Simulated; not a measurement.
**LiNH (doublet): PBE, BLYP, r2SCAN, B97M-V, PBE0, B3LYP, wB97M-V, B2PLYP over vertical spin and charge gaps, def2-QZVPP**

How well do these functionals follow the top wave-function level for LiNH (doublet) over vertical spin and charge gaps?

Computed with an electronic-structure code, Gaussian basis. Level: def2-QZVPP, all electrons in the functionals, frozen cores in the correlation of double hybrids and RPA.

Plan: PBE, BLYP, r2SCAN, B97M-V, PBE0, B3LYP, wB97M-V, B2PLYP, at charge 0, doublet; charge 0, quartet; charge 1, singlet; charge 1, triplet.

2 further runs of the same task are left out: 2 set aside as unsound or not needed.

## (1) The system

The geometry is a PBE0/def2-TZVP stationary point (not a proven minimum).

3 atoms, charge 0, spin multiplicity 2.

Atoms are counted from 1 here; the program's logs count them from 0.

Bond lengths: N1–Li2 1.694 Å, N1–H3 1.014 Å. Angles: Li2–N1–H3 180.0°.

No dispersion term is added; B97M-V, wB97M-V hold VV10 nonlocal correlation. B3LYP takes the VWN-RPA correlation.

The geometry shown and the zero of energy belong to the point charge 0, doublet. The yardstick, UCCSD(T), and other wave-function levels (R restricted, U unrestricted, valence and pair active spaces) come from earlier runs.

## (2) PBE, charge 0, doublet

Input file in.yaml:

```yaml
crystal:
  periodic: [false, false, false]
  atoms:
    - {symbol: N, position_ang: [0.000000, 0.000000, 0.226500]}
    - {symbol: Li, position_ang: [0.000000, 0.000000, -1.467200]}
    - {symbol: H, position_ang: [0.000000, 0.000000, 1.240700]}
basis:
  gaussian: {orbitals: "def2-QZVPP.json"}
magnetization: {spin_polarized: true, initial_magnetization: 1}
hamiltonian: {xc: {name: PBE}}
output: {orbitals: {seedname: orbitals}}
```

Started as:

```bash
$ dft run in.yaml --threads 1 --pin off --events-out ev --progress --plain --max-ram 2393MiB
```

The log of the run, cut to the lines that bear on the results:

```text
Functional definition: PBE
  name "PBE"
  cite "Perdew, Burke & Ernzerhof, Phys. Rev. Lett. 77, 3865 (1996) doi:10.1103/PhysRevLett.77.3865"
  parent pbe
[...]
404 factors; their error is unknown
[...]
mean field -1707.12097596 eV, -62.7355387383 hartree, gradient 5.5e-5 eV, S^2 0.754375; 4 other end points of the search recorded, 0 dependent functions left out
reference -1707.12104148 eV, -62.7355411461 hartree; 6, 5 occupied and 116, 117 virtual orbitals, 404 factors
Total energy: -1707.12104148 eV, -62.7355411461 hartree
```

Wall time 4.7 s (1 thread of Arm Neoverse V1, shared host).

From the report: ⟨S²⟩ of the determinant 0.754 (pure doublet: 0.75).

## (3) PBE, charge 0, quartet

Changes to in.yaml since step 2:

```diff
@@ -8,3 +8,3 @@
   gaussian: {orbitals: "def2-QZVPP.json"}
-magnetization: {spin_polarized: true, initial_magnetization: 1}
+magnetization: {spin_polarized: true, initial_magnetization: 3}
 hamiltonian: {xc: {name: PBE}}
```

Same command.

The log of the run, cut to the lines that bear on the results:

```text
Functional definition: PBE
  name "PBE"
  cite "Perdew, Burke & Ernzerhof, Phys. Rev. Lett. 77, 3865 (1996) doi:10.1103/PhysRevLett.77.3865"
  parent pbe
[...]
404 factors; their error is unknown
[...]
mean field -1704.32413202 eV, -62.6327566193 hartree, gradient 1.6e-5 eV, S^2 3.754388; 1 other end points of the search recorded, 0 dependent functions left out
reference -1704.32417929 eV, -62.6327583563 hartree; 7, 4 occupied and 115, 118 virtual orbitals, 404 factors
Total energy: -1704.32417929 eV, -62.6327583563 hartree
```

It took 3 s on 1 thread of Arm Neoverse V1, shared host.

From the report: ⟨S²⟩ of the determinant 3.754 (pure quartet: 3.75).

From charge 0, doublet: +269.9 kJ/mol.

## (4) PBE, charge 1, singlet

Changes to in.yaml since step 3:

```diff
@@ -8,3 +8,4 @@
   gaussian: {orbitals: "def2-QZVPP.json"}
-magnetization: {spin_polarized: true, initial_magnetization: 3}
+total_charge: 1
+magnetization: {spin_polarized: true, initial_magnetization: 0}
 hamiltonian: {xc: {name: PBE}}
```

The command is unchanged.

The log of the run, cut to the lines that bear on the results:

```text
Functional definition: PBE
  name "PBE"
  cite "Perdew, Burke & Ernzerhof, Phys. Rev. Lett. 77, 3865 (1996) doi:10.1103/PhysRevLett.77.3865"
  parent pbe
[...]
404 factors; their error is unknown
[...]
mean field -1699.14968579 eV, -62.4425992279 hartree, gradient 1.5e-5 eV, S^2 1.003590; 4 other end points of the search recorded, 0 dependent functions left out
reference -1699.14971887 eV, -62.4426004436 hartree; 5, 5 occupied and 117, 117 virtual orbitals, 404 factors
Total energy: -1699.14971887 eV, -62.4426004436 hartree
```

Run time: 7 s. Hardware: 1 thread of Arm Neoverse V1, shared host.

From the report: ⟨S²⟩ of the determinant 1.004 (pure singlet: 0.00). The determinant is far from a pure spin state, so its energy mixes those of several spin states (harmless only where they are near-degenerate, as at dissociation).

From charge 0, doublet: +769.1 kJ/mol.

## (5) PBE, charge 1, triplet

Changes to in.yaml since step 4:

```diff
@@ -9,3 +9,3 @@
 total_charge: 1
-magnetization: {spin_polarized: true, initial_magnetization: 0}
+magnetization: {spin_polarized: true, initial_magnetization: 2}
 hamiltonian: {xc: {name: PBE}}
```

Same command.

The log of the run, cut to the lines that bear on the results:

```text
Functional definition: PBE
  name "PBE"
  cite "Perdew, Burke & Ernzerhof, Phys. Rev. Lett. 77, 3865 (1996) doi:10.1103/PhysRevLett.77.3865"
  parent pbe
[...]
404 factors; their error is unknown
[...]
mean field -1699.72199247 eV, -62.4636311105 hartree, gradient 1.9e-5 eV, S^2 2.004933; 0 other end points of the search recorded, 0 dependent functions left out
reference -1699.72202602 eV, -62.4636323434 hartree; 6, 4 occupied and 116, 118 virtual orbitals, 404 factors
Total energy: -1699.72202602 eV, -62.4636323434 hartree
```

Wall time 1.8 s (1 thread of Arm Neoverse V1, shared host).

From the report: ⟨S²⟩ of the determinant 2.005 (pure triplet: 2.00).

From charge 0, doublet: +713.9 kJ/mol.

## (6) BLYP, charge 0, doublet

Input file in.yaml:

```yaml
crystal:
  periodic: [false, false, false]
  atoms:
    - {symbol: N, position_ang: [0.000000, 0.000000, 0.226500]}
    - {symbol: Li, position_ang: [0.000000, 0.000000, -1.467200]}
    - {symbol: H, position_ang: [0.000000, 0.000000, 1.240700]}
basis:
  gaussian: {orbitals: "def2-QZVPP.json"}
magnetization: {spin_polarized: true, initial_magnetization: 1}
hamiltonian: {xc: {name: BLYP}}
```

The command is unchanged.

The log of the run, cut to the lines that bear on the results:

```text
Functional definition: BLYP
  name "BLYP"
  cite "Becke, Phys. Rev. A 38, 3098 (1988) doi:10.1103/PhysRevA.38.3098"
  cite "Lee, Yang & Parr, Phys. Rev. B 37, 785 (1988) doi:10.1103/PhysRevB.37.785"
[...]
404 factors; their error is unknown
[...]
mean field -1709.29705391 eV, -62.8155081281 hartree, gradient 4.9e-5 eV, S^2 0.754388; 7 other end points of the search recorded, 0 dependent functions left out
reference -1709.29737327 eV, -62.8155198644 hartree; 6, 5 occupied and 116, 117 virtual orbitals, 404 factors
Total energy: -1709.29737327 eV, -62.8155198644 hartree
```

Wall time 8.5 s (1 thread of Arm Neoverse V1, shared host).

From the report: ⟨S²⟩ of the determinant 0.754 (pure doublet: 0.75).

## (7) BLYP, charge 0, quartet

Changes to in.yaml since step 6:

```diff
@@ -8,3 +8,3 @@
   gaussian: {orbitals: "def2-QZVPP.json"}
-magnetization: {spin_polarized: true, initial_magnetization: 1}
+magnetization: {spin_polarized: true, initial_magnetization: 3}
 hamiltonian: {xc: {name: BLYP}}
```

Same command.

The log of the run, cut to the lines that bear on the results:

```text
Functional definition: BLYP
  name "BLYP"
  cite "Becke, Phys. Rev. A 38, 3098 (1988) doi:10.1103/PhysRevA.38.3098"
  cite "Lee, Yang & Parr, Phys. Rev. B 37, 785 (1988) doi:10.1103/PhysRevB.37.785"
[...]
404 factors; their error is unknown
[...]
mean field -1706.38361195 eV, -62.7084411109 hartree, gradient 3.3e-5 eV, S^2 3.754096; 1 other end points of the search recorded, 0 dependent functions left out
reference -1706.38387585 eV, -62.7084508089 hartree; 7, 4 occupied and 115, 118 virtual orbitals, 404 factors
Total energy: -1706.38387585 eV, -62.7084508089 hartree
```

It took 3 s on 1 thread of Arm Neoverse V1, shared host.

From the report: ⟨S²⟩ of the determinant 3.754 (pure quartet: 3.75).

From charge 0, doublet: +281.1 kJ/mol.

## (8) BLYP, charge 1, singlet

Changes to in.yaml since step 7:

```diff
@@ -8,3 +8,4 @@
   gaussian: {orbitals: "def2-QZVPP.json"}
-magnetization: {spin_polarized: true, initial_magnetization: 3}
+total_charge: 1
+magnetization: {spin_polarized: true, initial_magnetization: 0}
 hamiltonian: {xc: {name: BLYP}}
```

The command is unchanged.

The log of the run, cut to the lines that bear on the results:

```text
Functional definition: BLYP
  name "BLYP"
  cite "Becke, Phys. Rev. A 38, 3098 (1988) doi:10.1103/PhysRevA.38.3098"
  cite "Lee, Yang & Parr, Phys. Rev. B 37, 785 (1988) doi:10.1103/PhysRevB.37.785"
[...]
404 factors; their error is unknown
[...]
mean field -1701.37346198 eV, -62.5243214955 hartree, gradient 1.8e-5 eV, S^2 1.002990; 4 other end points of the search recorded, 0 dependent functions left out
reference -1701.37369557 eV, -62.5243300795 hartree; 5, 5 occupied and 117, 117 virtual orbitals, 404 factors
Total energy: -1701.37369557 eV, -62.5243300795 hartree
```

Wall time 8 s (1 thread of Arm Neoverse V1, shared host).

From the report: ⟨S²⟩ of the determinant 1.003 (pure singlet: 0.00). The determinant is far from a pure spin state, so its energy mixes those of several spin states (harmless only where they are near-degenerate, as at dissociation).

From charge 0, doublet: +764.5 kJ/mol.

## (9) BLYP, charge 1, triplet

Changes to in.yaml since step 8:

```diff
@@ -9,3 +9,3 @@
 total_charge: 1
-magnetization: {spin_polarized: true, initial_magnetization: 0}
+magnetization: {spin_polarized: true, initial_magnetization: 2}
 hamiltonian: {xc: {name: BLYP}}
```

Same command.

The log of the run, cut to the lines that bear on the results:

```text
Functional definition: BLYP
  name "BLYP"
  cite "Becke, Phys. Rev. A 38, 3098 (1988) doi:10.1103/PhysRevA.38.3098"
  cite "Lee, Yang & Parr, Phys. Rev. B 37, 785 (1988) doi:10.1103/PhysRevB.37.785"
[...]
404 factors; their error is unknown
[...]
mean field -1701.87867087 eV, -62.5428875797 hartree, gradient 2.1e-5 eV, S^2 2.004518; 0 other end points of the search recorded, 0 dependent functions left out
reference -1701.87890248 eV, -62.5428960912 hartree; 6, 4 occupied and 116, 118 virtual orbitals, 404 factors
Total energy: -1701.87890248 eV, -62.5428960912 hartree
```

It took 2 s on 1 thread of Arm Neoverse V1, shared host.

From the report: ⟨S²⟩ of the determinant 2.005 (pure triplet: 2.00).

From charge 0, doublet: +715.8 kJ/mol.

## (10) r2SCAN, charge 0, doublet

Changes to in.yaml since step 9:

```diff
@@ -8,4 +8,3 @@
   gaussian: {orbitals: "def2-QZVPP.json"}
-total_charge: 1
-magnetization: {spin_polarized: true, initial_magnetization: 2}
-hamiltonian: {xc: {name: BLYP}}
+magnetization: {spin_polarized: true, initial_magnetization: 1}
+hamiltonian: {xc: {name: r2SCAN}}
```

Same command.

The log of the run, cut to the lines that bear on the results:

```text
Functional definition: r2SCAN
  name "r2SCAN"
  cite "Furness, Kaplan, Ning, Perdew & Sun, J. Phys. Chem. Lett. 11, 8208 (2020) doi:10.1021/acs.jpclett.0c02405"
  cite "Furness, Kaplan, Ning, Perdew & Sun, J. Phys. Chem. Lett. 11, 9248 (2020) doi:10.1021/acs.jpclett.0c03077"
  parent r2scan
[...]
404 factors; their error is unknown
[...]
mean field -1708.65084044 eV, -62.7917602211 hartree, gradient 5.1e-5 eV, S^2 0.757278; 1 other end points of the search recorded, 0 dependent functions left out
reference -1708.65088829 eV, -62.7917619795 hartree; 6, 5 occupied and 116, 117 virtual orbitals, 404 factors
Total energy: -1708.65088829 eV, -62.7917619795 hartree
```

Run time: 5.5 s. Hardware: 1 thread of Arm Neoverse V1, shared host.

From the report: ⟨S²⟩ of the determinant 0.757 (pure doublet: 0.75).

## (11) r2SCAN, charge 0, quartet

Changes to in.yaml since step 10:

```diff
@@ -8,3 +8,3 @@
   gaussian: {orbitals: "def2-QZVPP.json"}
-magnetization: {spin_polarized: true, initial_magnetization: 1}
+magnetization: {spin_polarized: true, initial_magnetization: 3}
 hamiltonian: {xc: {name: r2SCAN}}
```

Launched as before.

The log of the run, cut to the lines that bear on the results:

```text
Functional definition: r2SCAN
  name "r2SCAN"
  cite "Furness, Kaplan, Ning, Perdew & Sun, J. Phys. Chem. Lett. 11, 8208 (2020) doi:10.1021/acs.jpclett.0c02405"
  cite "Furness, Kaplan, Ning, Perdew & Sun, J. Phys. Chem. Lett. 11, 9248 (2020) doi:10.1021/acs.jpclett.0c03077"
  parent r2scan
[...]
404 factors; their error is unknown
[...]
mean field -1705.90924101 eV, -62.6910083005 hartree, gradient 6.3e-5 eV, S^2 3.758220; 0 other end points of the search recorded, 0 dependent functions left out
reference -1705.90928177 eV, -62.6910097981 hartree; 7, 4 occupied and 115, 118 virtual orbitals, 404 factors
Total energy: -1705.90928177 eV, -62.6910097981 hartree
```

It took 3.8 s on 1 thread of Arm Neoverse V1, shared host.

From the report: ⟨S²⟩ of the determinant 3.758 (pure quartet: 3.75).

From charge 0, doublet: +264.5 kJ/mol.

## (12) r2SCAN, charge 1, singlet

Changes to in.yaml since step 11:

```diff
@@ -8,3 +8,4 @@
   gaussian: {orbitals: "def2-QZVPP.json"}
-magnetization: {spin_polarized: true, initial_magnetization: 3}
+total_charge: 1
+magnetization: {spin_polarized: true, initial_magnetization: 0}
 hamiltonian: {xc: {name: r2SCAN}}
```

Same command.

The log of the run, cut to the lines that bear on the results:

```text
Functional definition: r2SCAN
  name "r2SCAN"
  cite "Furness, Kaplan, Ning, Perdew & Sun, J. Phys. Chem. Lett. 11, 8208 (2020) doi:10.1021/acs.jpclett.0c02405"
  cite "Furness, Kaplan, Ning, Perdew & Sun, J. Phys. Chem. Lett. 11, 9248 (2020) doi:10.1021/acs.jpclett.0c03077"
  parent r2scan
[...]
404 factors; their error is unknown
[...]
mean field -1700.98386509 eV, -62.5100040738 hartree, gradient 3.7e-5 eV, S^2 1.007361; 4 other end points of the search recorded, 0 dependent functions left out
reference -1700.98387562 eV, -62.5100044606 hartree; 5, 5 occupied and 117, 117 virtual orbitals, 404 factors
Total energy: -1700.98387562 eV, -62.5100044606 hartree
```

Run time: 14 s. Hardware: 1 thread of Arm Neoverse V1, shared host.

From the report: ⟨S²⟩ of the determinant 1.007 (pure singlet: 0.00). The determinant is far from a pure spin state, so its energy mixes those of several spin states (harmless only where they are near-degenerate, as at dissociation).

From charge 0, doublet: +739.8 kJ/mol.

## (13) r2SCAN, charge 1, triplet

Changes to in.yaml since step 12:

```diff
@@ -9,3 +9,3 @@
 total_charge: 1
-magnetization: {spin_polarized: true, initial_magnetization: 0}
+magnetization: {spin_polarized: true, initial_magnetization: 2}
 hamiltonian: {xc: {name: r2SCAN}}
```

The command is unchanged.

The log of the run, cut to the lines that bear on the results:

```text
Functional definition: r2SCAN
  name "r2SCAN"
  cite "Furness, Kaplan, Ning, Perdew & Sun, J. Phys. Chem. Lett. 11, 8208 (2020) doi:10.1021/acs.jpclett.0c02405"
  cite "Furness, Kaplan, Ning, Perdew & Sun, J. Phys. Chem. Lett. 11, 9248 (2020) doi:10.1021/acs.jpclett.0c03077"
  parent r2scan
[...]
404 factors; their error is unknown
[...]
mean field -1701.48645562 eV, -62.5284739350 hartree, gradient 2.7e-5 eV, S^2 2.008814; 0 other end points of the search recorded, 0 dependent functions left out
reference -1701.48646603 eV, -62.5284743178 hartree; 6, 4 occupied and 116, 118 virtual orbitals, 404 factors
Total energy: -1701.48646603 eV, -62.5284743178 hartree
```

It took 3.1 s on 1 thread of Arm Neoverse V1, shared host.

From the report: ⟨S²⟩ of the determinant 2.009 (pure triplet: 2.00).

From charge 0, doublet: +691.3 kJ/mol.

(Continued in part 2 of 3.)
